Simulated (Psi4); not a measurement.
# HSE03-D3(BJ)/6-31+G(d) (density fitting, Cartesian functions) run of C3HN (cyanoacetylene)

Aim: the electrostatic solvation energy at fixed shape (ddPCM, acetonitrile) of C3HN (cyanoacetylene) at HSE03-D3(BJ)/6-31+G* (density fitting, Cartesian functions), from 2 runs. 

The results are computed with Psi4 1.11.

3 further runs of the same task are left out: 3 that didn't finish.

**Experimental background.**

From NIST CCCBDB, for the gas: dipole moment 3.72 D.

The runs below are set against these values where they give the same quantity.

### Step 1. The molecule

C3HN: 5 atoms, total charge 0, spin state singlet. As SMILES, `C#CC#N`. Geometry: relaxed at PBE0-D4/def2-TZVP.

Bond lengths: C1–C2 1.201 Å, C2–C3 1.369 Å, C3–N4 1.154 Å, C1–H5 1.066 Å. Angles: C1–C2–C3 180.0°, C2–C3–N4 180.0°, C2–C1–H5 179.9°.

### Step 2. The energy at HSE03-D3(BJ)/6-31+G(d) (density fitting, Cartesian functions)

Input file input.json:

```json
{
  "schema_name": "qcschema_input",
  "schema_version": 1,
  "molecule": {
    "schema_name": "qcschema_molecule",
    "schema_version": 2,
    "symbols": ["C", "C", "C", "N", "H"],
    "geometry": [-0.26040426, 2.36782683, 0.28119125, -0.00056692, 0.13020213, 0.00396842, 0.29763186, -2.41998328, -0.31180481, 0.55009927, -4.57011366, -0.5775003, -0.49246263, 4.35298413, 0.52591078],
    "molecular_charge": 0,
    "molecular_multiplicity": 1,
    "fix_symmetry": "c1",
    "fix_com": true,
    "fix_orientation": true
  },
  "driver": "energy",
  "model": {
    "method": "hse03-d3bj2b",
    "basis": "6-31+G*"
  },
  "keywords": {
    "scf_type": "df"
  }
}
```

The run is started by

```console
$ psi4 --qcschema input.json -n 1 --memory 1600MB
```

stdout:

```text
Psi4 1.11 release

   => Loading Basis Set <=

    Name: 6-31+G*
    Role: ORBITAL
    Keyword: BASIS

   => HSE03-D3(BJ): Empirical Dispersion <=

        s6 =       1.000000
        s8 =       1.124300
        a1 =       0.000000
        a2 =       6.888900

         ---------------------------------------------------------
                                   SCF
                              RKS Reference
                        1 Threads,   1525 MiB Core
         ---------------------------------------------------------

  ==> Geometry <==

    Molecular point group: c1
    Full point group: C1

    Geometry (in Bohr), charge = 0, multiplicity = 1:

       Center              X                  Y                   Z               Mass
    ------------   -----------------  -----------------  -----------------  -----------------
         C           -0.260404260000     2.367826830000     0.281191250000    12.000000000000
         C           -0.000566920000     0.130202130000     0.003968420000    12.000000000000
         C            0.297631860000    -2.419983280000    -0.311804810000    12.000000000000
         N            0.550099270000    -4.570113660000    -0.577500300000    14.003074004430
         H           -0.492462630000     4.352984130000     0.525910780000     1.007825032230

  Running in c1 symmetry.

  Rotational constants: A =   3692.57244  B =      0.13010  C =      0.13009 [cm^-1]
  Rotational constants: A = 110700536.80096  B =   3900.20801  C =   3900.07088 [MHz]
  Nuclear repulsion =   77.250015157316142

  Charge       = 0
  Multiplicity = 1
  Electrons    = 26
  Nalpha       = 13
  Nbeta        = 13

  ==> Algorithm <==

  SCF Algorithm Type is DF.
  DIIS enabled.
  MOM disabled.
  Fractional occupation disabled.
  Guess Type is SAD.
  Energy threshold   = 1.00e-06
  Density threshold  = 1.00e-06
  Integral threshold = 1.00e-12

  ==> Primary Basis <==

  Basis Set: 6-31+G*
    Blend: 6-31+G*
    Number of shells: 34
    Number of basis functions: 78
    Number of Cartesian functions: 78
    Spherical Harmonics?: false
    Max angular momentum: 2

  ==> DFT Potential <==

   => LibXC <=

    Version 7.1.2

   => Composite Functional: HSE03-D3BJ2B <=

    HSE03-d3bj2b Hyb-GGA Exchange-Correlation Functional

    Deriv               =              1
    GGA                 =           TRUE
    Meta                =          FALSE

    Exchange Hybrid     =           TRUE
    MP2 Hybrid          =          FALSE

   => Exchange Functionals <=

    1.0000   short-range part of the PBE (default w=0 gives PBEh) [omega = 0.1061]
    -0.2500   short-range part of the PBE (default w=0 gives PBEh) [omega = 0.1061]

   => Exact (HF) Exchange <=

    -0.2500            HF,LR [omega = 0.1061]
    0.2500               HF

   => Correlation Functionals <=

    1.0000   Perdew, Burke & Ernzerhof

   => LibXC Density Thresholds  <==

    XC_HYB_GGA_XC_HSE03:  1.00E-15

   => Molecular Quadrature <=

    Radial Scheme          =       TREUTLER
    Pruning Scheme         =           NONE
    Nuclear Scheme         =       TREUTLER

    Blocking Scheme        =         OCTREE
    BS radius alpha        =              1
    Pruning alpha          =              1
    Radial Points          =             75
    Spherical Points       =            302
    Total Points           =         109984
    Total Blocks           =            886
    Max Points             =            256
    Max Functions          =             77
    Weights Tolerance      =       1.00E-15

   => Loading Basis Set <=

    Name: (6-31+G* AUX)
    Role: JKFIT
    Keyword: DF_BASIS_SCF

  ==> Integral Setup <==

  DFHelper Memory: AOs need 0.061 GiB; user supplied 0.903 GiB.
  SCF_SUBTYPE=INCORE selected. In-core MEM_DF algorithm will be used.
  Using in-core AOs.

  ==> MemDFJK: Density-Fitted J/K Matrices <==

    J tasked:                   Yes
    K tasked:                   Yes
    wK tasked:                  Yes
    Omega:                1.061E-01
    Memory [MiB]:               924
    Algorithm:                 Core
    Schwarz Cutoff:           1E-12
    Mask sparsity (%):       0.8547
    Fitting Condition:        1E-10

   => Auxiliary Basis Set <=

  Basis Set: (6-31+G* AUX)
    Blend: HEAVY-AUG-CC-PVDZ-JKFIT
    Number of shells: 121
    Number of basis functions: 429
    Number of Cartesian functions: 429
    Spherical Harmonics?: false
    Max angular momentum: 3

  Cached 100.0% of DFT collocation blocks in 0.215 [GiB].

  Minimum eigenvalue in the overlap matrix is 2.3634492869E-06.
  Reciprocal condition number of the overlap matrix is 2.7788087098E-07.
    Using symmetric orthogonalization.

  ==> Pre-Iterations <==

  SCF Guess: Superposition of Atomic Densities via on-the-fly atomic UHF (no occupation information).

   -------------------------
    Irrep   Nso     Nmo
   -------------------------
     A         78      78
   -------------------------
    Total      78      78
   -------------------------

  ==> Iterations <==

                           Total Energy        Delta E     RMS |[F,P]|

   @DF-RKS iter SAD:  -168.85089954201848   -1.68851e+02   0.00000e+00
   @DF-RKS iter   1:  -169.44849257885559   -5.97593e-01   8.12439e-03 DIIS/ADIIS
   @DF-RKS iter   2:  -169.38206662284833    6.64260e-02   9.17733e-03 DIIS/ADIIS
   @DF-RKS iter   3:  -169.58963716692341   -2.07571e-01   4.85644e-03 DIIS/ADIIS
   @DF-RKS iter   4:  -169.66818430938906   -7.85471e-02   5.85877e-04 DIIS/ADIIS
   @DF-RKS iter   5:  -169.66904642205256   -8.62113e-04   3.07006e-04 DIIS/ADIIS
   @DF-RKS iter   6:  -169.66925314952127   -2.06727e-04   1.53902e-04 DIIS/ADIIS
   @DF-RKS iter   7:  -169.66931471340462   -6.15639e-05   3.47863e-05 DIIS
   @DF-RKS iter   8:  -169.66931958325964   -4.86986e-06   9.63100e-07 DIIS
   @DF-RKS iter   9:  -169.66931958709989   -3.84026e-09   2.12144e-07 DIIS
  Energy and wave function converged.

  ==> Post-Iterations <==

   Electrons on quadrature grid:
      Ntotal   =   26.0000002345 ; deviation = 2.345e-07

    Orbital Energies [Eh]
    ---------------------

    Doubly Occupied:

       1A    -14.432126     2A    -10.311260     3A    -10.302746
       4A    -10.300000     5A     -0.961723     6A     -0.837930
       7A     -0.702341     8A     -0.576576     9A     -0.419523
      10A     -0.419523    11A     -0.403513    12A     -0.326358
      13A     -0.326358

    Virtual:

      14A     -0.081199    15A     -0.081199    16A     -0.001913
      17A      0.012453    18A      0.041615    19A      0.041615
      20A      0.053931    21A      0.082883    22A      0.082883
      23A      0.099886    24A      0.139230    25A      0.139233
      26A      0.140648    27A      0.146186    28A      0.146186
      29A      0.173632    30A      0.197766    31A      0.248792
      32A      0.248792    33A      0.257893    34A      0.276058
      35A      0.321875    36A      0.521584    37A      0.636963
      38A      0.636964    39A      0.655536    40A      0.679493
      41A      0.679493    42A      0.763524    43A      0.770641
      44A      0.770659    45A      0.865842    46A      0.950782
      47A      1.003309    48A      1.003310    49A      1.052507
      50A      1.123445    51A      1.243098    52A      1.308290
      53A      1.308294    54A      1.397408    55A      1.397408
      56A      1.436795    57A      1.518104    58A      1.518104
      59A      1.608227    60A      1.756073    61A      1.756075
      62A      1.822122    63A      1.822123    64A      1.984684
      65A      1.990733    66A      1.990733    67A      2.311500
      68A      2.311500    69A      2.502835    70A      2.976062
      71A      3.018855    72A      3.018856    73A      3.146769
      74A      3.584902    75A      4.189639    76A      4.357707
      77A      4.535045    78A      5.295377

    Final Occupation by Irrep:
              A
    DOCC [    13 ]
    NA   [    13 ]
    NB   [    13 ]

  @DF-RKS Final Energy:  -169.66931958709989

   => Energetics <=

    Nuclear Repulsion Energy =             77.2500151573161418
    One-Electron Energy =                -379.9347521013895630
    Two-Electron Energy =                 151.2879775918347036
    DFT Exchange-Correlation Energy =     -18.2699724828090488
    Empirical Dispersion Energy =          -0.0025877520521583
    VV10 Nonlocal Energy =                  0.0000000000000000
    Total Energy =                       -169.6693195870998920

Computation Completed

Properties will be evaluated at   0.000000,   0.000000,   0.000000 [a0]

Properties computed using the SCF density matrix

 Multipole Moments:

 ------------------------------------------------------------------------------------
     Multipole            Electronic (a.u.)      Nuclear  (a.u.)        Total (a.u.)
 ------------------------------------------------------------------------------------

 L = 1.  Multiply by 2.5417464519 to convert [e a0] to [Debye]
 Dipole X            :         -3.7578946            3.5781963           -0.1796983
 Dipole Y            :         28.7045516          -27.1695374            1.5350142
 Dipole Z            :          3.8661182           -3.6764622            0.1896560
 Magnitude           :                                                    1.5570900

 ------------------------------------------------------------------------------------

	total time  =          7 seconds =       0.12 minutes

    Psi4 run time: 0:00:06.35
```

The result, in JSON:

```text
{
 "driver": "energy",
 "model": {
  "method": "hse03-d3bj2b",
  "basis": "6-31+G*"
 },
 "success": true,
 "return_result": -169.6693195870999,
 "properties": {
  "calcinfo_nbasis": 78,
  "calcinfo_nmo": 78,
  "calcinfo_nalpha": 13,
  "calcinfo_nbeta": 13,
  "calcinfo_natom": 5,
  "nuclear_repulsion_energy": 77.25001515731614,
  "return_energy": -169.6693195870999,
  "scf_one_electron_energy": -379.93475210138956,
  "scf_two_electron_energy": 151.2879775918347,
  "scf_xc_energy": -18.26997248280905,
  "scf_dispersion_correction_energy": -0.0025877520521582716,
  "scf_dipole_moment": [-0.1796982795509412, 1.53501415462204, 0.18965604608036424],
  "scf_total_energy": -169.6693195870999,
  "scf_iterations": 9
 }
}
```

Run time: 7.2 s. Hardware: 1 thread of INTEL XEON PLATINUM 8581C at 2.30GHz (Emerald Rapids), shared host; peak memory 0.49 GiB.

[end of part 1 of 2]
